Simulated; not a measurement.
Rock-salt BaO was calculated with r²SCAN+rVV10 (PAW).

Settings: plane-wave cutoff 500 eV, 10×10×10 k mesh, gaussian smearing 0.02 eV, scalar-relativistic PAW data made under PBE.

Cell (relaxed at this level):

```yaml
crystal:
  lattice:
    - [0.00000, 2.75946, 2.75946]
    - [2.75946, 0.00000, 2.75946]
    - [2.75946, 2.75946, 0.00000]
  atoms:
    - { symbol: Ba, position: [0.00000, 0.00000, 0.00000] }
    - { symbol: O, position: [0.50000, 0.50000, 0.50000] }
```

What does this level give for the band gap?


- band gap = 2.28 eV (on the SCF k mesh)

Measured, for comparison: band gap 4.4 eV (temperature not stated, not corrected to a static lattice; as tabulated in Abedi et al. (2022), arXiv:2211.14644).

Spin–orbit coupling is not included.

Computed values are for the static lattice.

Computing time: around 21 core-seconds (rough).

The program is a code for electronic structure.
